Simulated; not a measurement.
**Question.** Si$_{2}$Mo (MoSi2 or CaC2 type, I4/mmm) is relaxed with plane-wave PAW PBEsol. What lattice parameters of the conventional cell result?

**Answer.** a = 3.190 Å, c = 7.821 Å.

**Question.** Give the free coordinates with the occupied sites.

**Answer.** In one choice of origin and axes:

```csv
atom,site,symmetry,x,y,z
Si,4e,4mm,0.0000,0.0000,0.3351
Mo,2a,4/mmm,0.0000,0.0000,0.0000
```

**Question.** Is it a metal or does it have a gap at this level?

**Answer.** No gap at this level.

Measured, for comparison: a (Å) 3.205 [temperature not stated; as given in Orest Pavlosiuk, Przemysław Wojciech Swatek, Jian-Ping Wang et al., Physical review. B. (2022), arXiv:2202.05362] against 3.190; c (Å) 7.845 [temperature not stated; as given in Orest Pavlosiuk, Przemysław Wojciech Swatek, Jian-Ping Wang et al., Physical review. B. (2022), arXiv:2202.05362] against 7.821. The calculation is for a static lattice.

The cell was relaxed with PBEsol under the symmetry of its start. The run is not spin-polarised. Spin–orbit coupling is left out wherever it is not named.

Potentials: the earlier of the program's two PAW sets. The files were generated under PBE; for other functionals the program regenerates the frozen cores, and for LDA and PBEsol the local potential too.
